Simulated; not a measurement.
According to DFT-PBE with PAW potentials, TiSe2 in the CdI2 type structure (P-3m1) relaxes to a = 3.542 Å, c = 6.698 Å. Ti has 6 nearest neighbours from 2.56 Å (octahedral); Se has 3 nearest neighbours from 2.56 Å (trigonal pyramidal). Against the elements it lies at -108 kJ/mol-atom, with no fitted shifts.

Electronic character: metallic (no gap).

Measured, for comparison: a (Å) 3.536 [temperature not stated; as given in Torbjörn Björkman, The Journal of Chemical Physics (2014), arXiv:1406.2436] against 3.542; c (Å) 5.996 [temperature not stated; as given in Torbjörn Björkman, The Journal of Chemical Physics (2014), arXiv:1406.2436] against 6.698. The calculation is for a static lattice.

Symmetry was held in the PBE relaxation. No spin polarisation was allowed. A crystal of weakly bound layers computed without a dispersion correction: the cell and the soft elastic constants depend strongly on that. The references are the lowest solids computed at this level, not always the standard phases. Scalar-relativistic: spin–orbit coupling is off unless named, which matters more the heavier the elements.

Potentials: the later of the program's two PAW sets.
